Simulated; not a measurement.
# NS (doublet): wave-function methods side by side at distance N1–S2 = 5.166 Å, cc-pVDZ

Aim: climb from Hartree-Fock through coupled cluster and multireference methods for NS (doublet) at one geometry and basis, and see what each rung misses.

Program: an electronic-structure code, Gaussian basis. Level of theory: cc-pVDZ, core rule «outside noble gas», up to 6 orbitals frozen. These are calculated values, not measurements.

To be run: UHF; CCSD(T) on ROHF; CCSD(T) on UHF; BCCD(T) on ROHF; CISD; CCSDT(Q) on ROHF; CCSDT(Q) on UHF; CASSCF and MRCISD+Q, 3 electrons in 3 orbitals; CASSCF and NEVPT2, 3 electrons in 3 orbitals; CASSCF and MRCISD+Q, 11 electrons in 8 orbitals; CASSCF and NEVPT2, 11 electrons in 8 orbitals.

27 further runs of the same task are left out: 7 for a known fault of the program, 17 that didn't finish, 3 set aside as unsound or not needed.

## 1. The system

The geometry derives from a PBE0/def2-TZVP stationary point (not a proven minimum). One bond is set to the value named and the two fragments are kept rigid.

2 atoms, charge 0, spin multiplicity 2.

Atoms are counted from 1 here; the program's logs count them from 0.

No contacts short enough for the rule that draws bonds.

In the tables R marks a restricted open-shell determinant and U an unrestricted one; 'pair' is the active space of 3 electrons in 3 orbitals; 'valence' is the active space of 11 electrons in 8 orbitals; energies count from the table's Hartree-Fock row.

## 2. UHF

Contents of in.yaml:

```yaml
crystal:
  periodic: [false, false, false]
  atoms:
    - {symbol: N, position_ang: [0.000000, 0.000000, 0.000000]}
    - {symbol: S, position_ang: [0.000000, 0.000000, 5.166000]}
basis:
  gaussian: {orbitals: cc-pVDZ}
magnetization: {spin_polarized: true, initial_magnetization: 1}
hamiltonian: {xc: hf}
output: {orbitals: {seedname: orbitals}}
```

Run with:

```console
$ dft run in.yaml --threads 1 --pin off --events-out ev --progress --plain --max-ram 2393MiB
```

Log:

```text
Functional definition: HF
  name "HF"
  cite "Fock, Z. Phys. 61, 126 (1930) doi:10.1007/BF01340294"
  parent pbe
  exchange = exact_x
  correlation = 0
328 factors; integrals over basis functions are off by at most 1.2e-4 eV
mean field evaluation 1: about -12249.0145 eV, gradient 3.6e1 eV
mean field evaluation 2: about -12249.0156 eV, gradient 3.6e1 eV
mean field evaluation 4: about -12171.7142 eV, gradient 9.5e1 eV
mean field evaluation 8: about -12289.9736 eV, gradient 5.5e0 eV
mean field evaluation 16: about -12290.4373 eV, gradient 2.5e-5 eV
mean field evaluation 32: about -12294.3060 eV, gradient 2.6e-4 eV
mean field evaluation 64: about -12292.1608 eV, gradient 1.1e0 eV
mean field evaluation 96: about -12294.3061 eV, gradient 6.3e-3 eV
mean field evaluation 128: about -12295.9140 eV, gradient 7.7e0 eV
mean field evaluation 160: about -12296.4968 eV, gradient 6.9e-6 eV
mean field evaluation 192: about -12294.7428 eV, gradient 3.6e0 eV
mean field evaluation 224: about -12294.2046 eV, gradient 3.8e0 eV
mean field evaluation 256: about -12296.3807 eV, gradient 3.6e0 eV
mean field -12296.49680372 eV, -451.8879226717 hartree, gradient 6.9e-6 eV, S^2 2.760947; 6 other end points of the search recorded, 0 dependent functions left out
reference -12296.49680372 eV, -451.8879226717 hartree; 12, 11 occupied and 20, 21 virtual orbitals, 328 factors
Total energy: -12296.49680372 eV, -451.8879226717 hartree
```

Run time: 1.2 s. Hardware: 1 thread of Intel Xeon Platinum 8488C, shared host.

From the report: ⟨S²⟩ of the determinant 2.761 (pure doublet: 0.75). The determinant is far from a pure spin state, so its energy mixes those of several spin states (harmless only where they are near-degenerate, as at dissociation).

## 3. CCSD(T) on ROHF

Contents of in.yaml:

```yaml
crystal:
  periodic: [false, false, false]
  atoms:
    - {symbol: N, position_ang: [0.000000, 0.000000, 0.000000]}
    - {symbol: S, position_ang: [0.000000, 0.000000, 5.166000]}
basis:
  gaussian: {orbitals: cc-pVDZ}
magnetization: {spin_polarized: false, initial_magnetization: 1}
correlation: {method: ccsd_t, electrons: outside_noble_gas}
output: {forces: true}
```

Launched as before.

Log (excerpt; [...] marks lines left out):

```text
Functional definition: HF
  name "HF"
  cite "Fock, Z. Phys. 61, 126 (1930) doi:10.1007/BF01340294"
  parent pbe
[...]
328 factors; integrals over basis functions are off by at most 1.2e-4 eV
[...]
mean field -12290.34379645 eV, -451.6618038254 hartree, gradient 3.9e-6 eV, S^2 0.750000; 26 other end points of the search recorded, 0 dependent functions left out
[...]
determinant -12290.34379645 eV, -451.6618038254 hartree, with singles and doubles -12296.95599645 eV, -451.9047976932 hartree
determinant -12290.33840792 eV, -451.6616058003 hartree, with singles and doubles -12296.95636436 eV, -451.9048112138 hartree
determinant -12290.33630460 eV, -451.6615285047 hartree, with singles and doubles -12296.95507357 eV, -451.9047637783 hartree
determinant -12290.33362906 eV, -451.6614301805 hartree, with singles and doubles -12296.95455628 eV, -451.9047447682 hartree
[...]
unrestricted determinant -12296.49680372 eV, -451.8879226717 hartree, S^2 2.7609
6 core orbitals not correlated: weight in the atoms' cores, before any rotation towards them, 1.000 or more for the frozen orbitals, at most 0.000 for the correlated occupied ones
reference -12281.89684508 eV, -451.3513840880 hartree; 6, 5 occupied and 20, 21 virtual orbitals, 328 factors
second order -38.60192955 eV of doubles, -0.14682546 eV of singles
cycle   1  -19.74675529 eV  change    4.6e-6 eV  update   1.0e-6
[...]
cycle   7  -19.74674605 eV  change    9.2e-7 eV  update   1.9e-7
perturbative correction -0.31204274 eV, -0.0114673592 hartree
WARN: these amplitudes may be one of several solutions (largest doubles amplitude 0.11, level shift 15.70 eV)
[...]
Total energy: -12301.95563387 eV, -452.0885309798 hartree
Atom 0 at     0.000000     0.000000     0.000000 Å, force    -0.000000    -0.000000    -0.041549 eV/Å
Atom 1 at     0.000000     0.000000     5.166000 Å, force    -0.000000    -0.000000     0.041549 eV/Å
Dipole moment:     0.000000     0.000000     0.024274 e Å
```

It took 8 s on 1 thread of Intel Xeon Platinum 8488C, shared host.

From the report: correlation -20.0588 eV; T1 0.429; largest double amplitude 0.11. The report flags that the cluster equations may have other roots.

## 4. CCSD(T) on UHF

in.yaml, as its differences from that of step 3:

```diff
@@ -7,3 +7,3 @@
   gaussian: {orbitals: cc-pVDZ}
-magnetization: {spin_polarized: false, initial_magnetization: 1}
+magnetization: {spin_polarized: true, initial_magnetization: 1}
 correlation: {method: ccsd_t, electrons: outside_noble_gas}
```

Launched as before.

Log (excerpt; [...] marks lines left out):

```text
Functional definition: HF
  name "HF"
  cite "Fock, Z. Phys. 61, 126 (1930) doi:10.1007/BF01340294"
  parent pbe
[...]
328 factors; integrals over basis functions are off by at most 1.2e-4 eV
[...]
mean field -12296.49680372 eV, -451.8879226717 hartree, gradient 8.8e-6 eV, S^2 2.760947; 24 other end points of the search recorded, 0 dependent functions left out
determinant -12296.49680372 eV, -451.8879226717 hartree, with singles and doubles -12301.65049635 eV, -452.0773173828 hartree
determinant -12296.49676480 eV, -451.8879212417 hartree, with singles and doubles -12301.65044480 eV, -452.0773154883 hartree
determinant -12294.83330442 eV, -451.8267902001 hartree, with singles and doubles -12300.57430155 eV, -452.0377679531 hartree
determinant -12294.83319994 eV, -451.8267863604 hartree, with singles and doubles -12300.57241448 eV, -452.0376986047 hartree
[...]
determinant -12296.49676480 eV, -451.8879212417 hartree, with singles and doubles -12301.65050508 eV, -452.0773177034 hartree
6 core orbitals not correlated: weight in the atoms' cores, before any rotation towards them, 1.000 or more for the frozen orbitals, at most 0.000 for the correlated occupied ones
reference -12296.49680372 eV, -451.8879226717 hartree; 6, 5 occupied and 20, 21 virtual orbitals, 328 factors
second order -4.20597671 eV of doubles, -0.00000000 eV of singles
cycle   1  -5.15375802 eV  change    1.8e-6 eV  update   8.3e-7
[...]
cycle   4  -5.15375731 eV  change   4.7e-10 eV  update  3.8e-10
perturbative correction -0.04803007 eV, -0.0017650726 hartree
[...]
Total energy: -12301.69859110 eV, -452.0790848322 hartree
Atom 0 at     0.000000     0.000000     0.000000 Å, force     0.000000    -0.000000     0.001501 eV/Å
Atom 1 at     0.000000     0.000000     5.166000 Å, force     0.000000     0.000000    -0.001501 eV/Å
Dipole moment:     0.000000    -0.000000     0.001463 e Å
```

Run time: 6 s. Hardware: 1 thread of Intel Xeon Platinum 8488C, shared host.

From the report: ⟨S²⟩ of the determinant 2.761 (pure doublet: 0.75); correlation -5.2018 eV; T1 0.006; largest double amplitude 0.05. The determinant is far from a pure spin state, so its energy mixes those of several spin states (harmless only where they are near-degenerate, as at dissociation).

## 5. BCCD(T) on ROHF

Contents of in.yaml:

```yaml
crystal:
  periodic: [false, false, false]
  atoms:
    - {symbol: N, position_ang: [0.000000, 0.000000, 0.000000]}
    - {symbol: S, position_ang: [0.000000, 0.000000, 5.166000]}
basis:
  gaussian: {orbitals: cc-pVDZ}
magnetization: {spin_polarized: false, initial_magnetization: 1}
correlation: {method: bccd_t, electrons: outside_noble_gas}
```

The command is unchanged.

Log (excerpt; [...] marks lines left out):

```text
Functional definition: HF
  name "HF"
  cite "Fock, Z. Phys. 61, 126 (1930) doi:10.1007/BF01340294"
  parent pbe
[...]
328 factors; integrals over basis functions are off by at most 1.2e-4 eV
[...]
mean field -12290.34379645 eV, -451.6618038254 hartree, gradient 3.9e-6 eV, S^2 0.750000; 26 other end points of the search recorded, 0 dependent functions left out
[...]
determinant -12290.34379645 eV, -451.6618038254 hartree, with singles and doubles -12296.95599645 eV, -451.9047976932 hartree
determinant -12290.33840792 eV, -451.6616058003 hartree, with singles and doubles -12296.95636436 eV, -451.9048112138 hartree
determinant -12290.33630460 eV, -451.6615285047 hartree, with singles and doubles -12296.95507357 eV, -451.9047637783 hartree
determinant -12290.33362906 eV, -451.6614301805 hartree, with singles and doubles -12296.95455628 eV, -451.9047447682 hartree
[...]
determinant -12290.31967160 eV, -451.6609172535 hartree, with singles and doubles -12297.03232722 eV, -451.9076027975 hartree
determinant -12281.89684508 eV, -451.3513840880 hartree, with singles and doubles -12301.64360502 eV, -452.0770641311 hartree
unrestricted determinant -12296.49680372 eV, -451.8879226717 hartree, S^2 2.7609
6 core orbitals not correlated: weight in the atoms' cores, before any rotation towards them, 1.000 or more for the frozen orbitals, at most 0.000 for the correlated occupied ones
reference -12281.89684508 eV, -451.3513840880 hartree; 6, 5 occupied and 20, 21 virtual orbitals, 328 factors
second order -38.60192955 eV of doubles, -0.14682546 eV of singles
cycle   1  -21.90411352 eV  change    -2.2e0 eV  update   1.7e-1
[...]
cycle  16  -19.74942929 eV  change    5.1e-6 eV  update   8.1e-7
perturbative correction -0.04909132 eV, -0.0018040729 hartree
WARN: these amplitudes may be one of several solutions (largest doubles amplitude 0.05, level shift 15.70 eV)
Total energy: -12301.69536569 eV, -452.0789663005 hartree
```

Run time: 7.5 s. Hardware: 1 thread of Intel Xeon Platinum 8488C, shared host.

From the report: correlation -19.7985 eV; largest double amplitude 0.05. The report flags that the cluster equations may have other roots.

## 6. CISD

in.yaml, as its differences from that of step 5:

```diff
@@ -8,2 +8,2 @@
 magnetization: {spin_polarized: false, initial_magnetization: 1}
-correlation: {method: bccd_t, electrons: outside_noble_gas}
+correlation: {active_space: {ras: {orbitals: [5, 1, 20], electrons: 11, max_holes: 2, max_particles: 2}, fixed_orbitals: true}}
```

The command is unchanged.

Log (excerpt; [...] marks lines left out):

```text
Functional definition: HF
  name "HF"
  cite "Fock, Z. Phys. 61, 126 (1930) doi:10.1007/BF01340294"
  parent pbe
[...]
328 factors; integrals over basis functions are off by at most 1.2e-4 eV
[...]
mean field -12290.34379645 eV, -451.6618038254 hartree, gradient 3.9e-6 eV, S^2 0.750000; 24 other end points of the search recorded, 0 dependent functions left out
reference -12290.34379645 eV, -451.6618038254 hartree; 12, 11 occupied and 20, 21 virtual orbitals, 328 factors
state -12296.52599563 eV, -451.8889954548 hartree
Total energy: -12296.52599563 eV, -451.8889954548 hartree
```

Run time: 2.4 s. Hardware: 1 thread of Intel Xeon Platinum 8488C, shared host.

From the report: 6,272 determinants.

## 7. CCSDT(Q) on ROHF

in.yaml, as its differences from that of step 6:

```diff
@@ -8,2 +8,2 @@
 magnetization: {spin_polarized: false, initial_magnetization: 1}
-correlation: {active_space: {ras: {orbitals: [5, 1, 20], electrons: 11, max_holes: 2, max_particles: 2}, fixed_orbitals: true}}
+correlation: {method: ccsdt_q, electrons: outside_noble_gas}
```

Launched as before.

Log (excerpt; [...] marks lines left out):

```text
Functional definition: HF
  name "HF"
  cite "Fock, Z. Phys. 61, 126 (1930) doi:10.1007/BF01340294"
  parent pbe
[...]
524 factors; integrals over basis functions are off by at most 3.1e-8 eV
[...]
mean field -12290.34379758 eV, -451.6618038667 hartree, gradient 3.9e-6 eV, S^2 0.750000; 27 other end points of the search recorded, 0 dependent functions left out
[...]
determinant -12290.34379758 eV, -451.6618038667 hartree, with singles and doubles -12296.95600851 eV, -451.9047981366 hartree
determinant -12290.33840927 eV, -451.6616058502 hartree, with singles and doubles -12296.95639919 eV, -451.9048124939 hartree
determinant -12290.33630596 eV, -451.6615285549 hartree, with singles and doubles -12296.95510602 eV, -451.9047649705 hartree
determinant -12290.33363231 eV, -451.6614303002 hartree, with singles and doubles -12296.95459218 eV, -451.9047460874 hartree
[...]
determinant -12290.31967234 eV, -451.6609172807 hartree, with singles and doubles -12297.03235675 eV, -451.9076038825 hartree
determinant -12281.89684044 eV, -451.3513839174 hartree, with singles and doubles -12301.64362230 eV, -452.0770647661 hartree
unrestricted determinant -12296.49681170 eV, -451.8879229651 hartree, S^2 2.7609
6 core orbitals not correlated: weight in the atoms' cores, before any rotation towards them, 1.000 or more for the frozen orbitals, at most 0.000 for the correlated occupied ones
reference -12281.89684044 eV, -451.3513839174 hartree; 6, 5 occupied and 20, 21 virtual orbitals, 524 factors
second order -38.60203511 eV of doubles, -0.14682563 eV of singles
cycle   1  -19.74677564 eV  change    6.2e-6 eV  update   3.1e-2
[...]
cycle  41  -19.80920050 eV  change    1.5e-8 eV  update   8.7e-8
perturbative correction -0.01863651 eV, -0.0006848790 hartree
WARN: the results are in doubt because among natural orbitals full CI differs from the method by -0.356 eV
Total energy: -12301.72467744 eV, -452.0800434876 hartree
In doubt: among natural orbitals full CI differs from the method by -0.356 eV
```

Wall time 25 s (1 thread of Intel Xeon Platinum 8488C, shared host).

From the report: correlation -19.8278 eV; T1 0.428; largest double amplitude 0.11. The program marks this result as in doubt; its last lines say why.

## 8. CCSDT(Q) on UHF

in.yaml, as its differences from that of step 7:

```diff
@@ -7,3 +7,3 @@
   gaussian: {orbitals: cc-pVDZ}
-magnetization: {spin_polarized: false, initial_magnetization: 1}
+magnetization: {spin_polarized: true, initial_magnetization: 1}
 correlation: {method: ccsdt_q, electrons: outside_noble_gas}
```

The command is unchanged.

Log (excerpt; [...] marks lines left out):

```text
Functional definition: HF
  name "HF"
  cite "Fock, Z. Phys. 61, 126 (1930) doi:10.1007/BF01340294"
  parent pbe
[...]
524 factors; integrals over basis functions are off by at most 3.1e-8 eV
[...]
mean field -12296.49681170 eV, -451.8879229651 hartree, gradient 8.8e-6 eV, S^2 2.760947; 23 other end points of the search recorded, 0 dependent functions left out
determinant -12296.49681170 eV, -451.8879229651 hartree, with singles and doubles -12301.65051425 eV, -452.0773180405 hartree
determinant -12296.49677052 eV, -451.8879214517 hartree, with singles and doubles -12301.65046077 eV, -452.0773160753 hartree
determinant -12294.83331200 eV, -451.8267904787 hartree, with singles and doubles -12300.57431770 eV, -452.0377685467 hartree
determinant -12294.83320707 eV, -451.8267866227 hartree, with singles and doubles -12300.57243269 eV, -452.0376992738 hartree
[...]
determinant -12290.43732307 eV, -451.6652408653 hartree, with singles and doubles -12296.95704797 eV, -451.9048363361 hartree
determinant -12296.49681170 eV, -451.8879229651 hartree, with singles and doubles -12301.65058143 eV, -452.0773205093 hartree
determinant -12296.49677052 eV, -451.8879214517 hartree, with singles and doubles -12301.65052113 eV, -452.0773182934 hartree
6 core orbitals not correlated: weight in the atoms' cores, before any rotation towards them, 1.000 or more for the frozen orbitals, at most 0.000 for the correlated occupied ones
reference -12296.49681170 eV, -451.8879229651 hartree; 6, 5 occupied and 20, 21 virtual orbitals, 524 factors
second order -4.20598388 eV of doubles, -0.00000000 eV of singles
cycle   1  -4.94363002 eV  change   -7.4e-1 eV  update   5.0e-2
[...]
cycle  11  -5.21234994 eV  change    1.8e-8 eV  update   9.3e-7
perturbative correction -0.00364814 eV, -0.0001340668 hartree
Total energy: -12301.71280979 eV, -452.0796073593 hartree
```

Wall time 11 s (1 thread of Intel Xeon Platinum 8488C, shared host).

From the report: ⟨S²⟩ of the determinant 2.761 (pure doublet: 0.75); correlation -5.2160 eV; T1 0.006; largest double amplitude 0.05. The determinant is far from a pure spin state, so its energy mixes those of several spin states (harmless only where they are near-degenerate, as at dissociation).

## 9. CASSCF and MRCISD+Q, 3 electrons in 3 orbitals

Contents of in.yaml:

```yaml
crystal:
  periodic: [false, false, false]
  atoms:
    - {symbol: N, position_ang: [0.000000, 0.000000, 0.000000]}
    - {symbol: S, position_ang: [0.000000, 0.000000, 5.166000]}
basis:
  gaussian: {orbitals: cc-pVDZ}
magnetization: {spin_polarized: false, initial_magnetization: 1}
correlation: {method: fic_mrcisd_q, electrons: outside_noble_gas, active_space: {window: {electrons: 3, orbitals: 3}}}
```

Launched as before.

Log (excerpt; [...] marks lines left out):

```text
Functional definition: HF
  name "HF"
  cite "Fock, Z. Phys. 61, 126 (1930) doi:10.1007/BF01340294"
  parent pbe
[...]
328 factors; integrals over basis functions are off by at most 1.2e-4 eV
[...]
mean field -12290.34379645 eV, -451.6618038254 hartree, gradient 3.9e-6 eV, S^2 0.750000; 24 other end points of the search recorded, 0 dependent functions left out
reference -12290.34379645 eV, -451.6618038254 hartree; 12, 11 occupied and 20, 21 virtual orbitals, 328 factors
state -12292.50689204 eV, -451.7412961221 hartree
contracted CI cycle   1: correlation 0.00000000 eV, 0.0000000000 hartree, residual 1.96e1 eV
contracted CI cycle   2: correlation -5.38451248 eV, -0.1978771838 hartree, residual 2.23e0 eV
contracted CI cycle   3: correlation -5.49244328 eV, -0.2018435678 hartree, residual 6.03e-1 eV
[...]
contracted CI cycle   2: correlation -5.38461931 eV, -0.1978811097 hartree, residual 2.23e0 eV
contracted CI cycle   3: correlation -5.49258460 eV, -0.2018487611 hartree, residual 6.03e-1 eV
contracted CI cycle   4: correlation -5.50965176 eV, -0.2024759676 hartree, residual 4.81e-1 eV
contracted CI cycle   5: correlation -5.52229582 eV, -0.2029406284 hartree, residual 3.05e-1 eV
contracted CI cycle   6: correlation -5.52422506 eV, -0.2030115267 hartree, residual 5.55e-2 eV
contracted CI cycle   7: correlation -5.52427505 eV, -0.2030133637 hartree, residual 1.56e-2 eV
contracted CI cycle   8: correlation -5.52427925 eV, -0.2030135179 hartree, residual 3.05e-3 eV
contracted CI cycle   9: correlation -5.52427939 eV, -0.2030135232 hartree, residual 5.18e-4 eV
state -12292.50438296 eV, -451.7412039151 hartree; corrected -12298.61742988 eV, -451.9658542459 hartree
state -12292.50689204 eV, -451.7412961221 hartree; corrected -12298.61948251 eV, -451.9659296787 hartree
[...]
Total energy: -12298.61948251 eV, -451.9659296787 hartree
```

Wall time 4.1 s (1 thread of Intel Xeon Platinum 8488C, shared host).

From the report: 9 determinants; active occupations 1.00, 1.00, 1.00.

## 10. CASSCF and NEVPT2, 3 electrons in 3 orbitals

in.yaml, as its differences from that of step 9:

```diff
@@ -8,2 +8,2 @@
 magnetization: {spin_polarized: false, initial_magnetization: 1}
-correlation: {method: fic_mrcisd_q, electrons: outside_noble_gas, active_space: {window: {electrons: 3, orbitals: 3}}}
+correlation: {method: sc_nevpt2, electrons: outside_noble_gas, active_space: {window: {electrons: 3, orbitals: 3}}}
```

Launched as before.

Log (excerpt; [...] marks lines left out):

```text
Functional definition: HF
  name "HF"
  cite "Fock, Z. Phys. 61, 126 (1930) doi:10.1007/BF01340294"
  parent pbe
[...]
328 factors; integrals over basis functions are off by at most 1.2e-4 eV
[...]
mean field -12290.34379645 eV, -451.6618038254 hartree, gradient 3.9e-6 eV, S^2 0.750000; 24 other end points of the search recorded, 0 dependent functions left out
reference -12290.34379645 eV, -451.6618038254 hartree; 12, 11 occupied and 20, 21 virtual orbitals, 328 factors
state -12292.50689204 eV, -451.7412961221 hartree
state -12292.50689204 eV, -451.7412961221 hartree; corrected -12297.27769362 eV, -451.9166198463 hartree
state -12292.50438296 eV, -451.7412039151 hartree
state -12292.50438296 eV, -451.7412039151 hartree; corrected -12297.27518677 eV, -451.9165277214 hartree
state -12292.50689204 eV, -451.7412961221 hartree; corrected -12297.27769362 eV, -451.9166198463 hartree
[...]
Total energy: -12297.27769362 eV, -451.9166198463 hartree
```

Run time: 3.9 s. Hardware: 1 thread of Intel Xeon Platinum 8488C, shared host.

From the report: 9 determinants; active occupations 1.00, 1.00, 1.00.

[end of part 1 of 2]
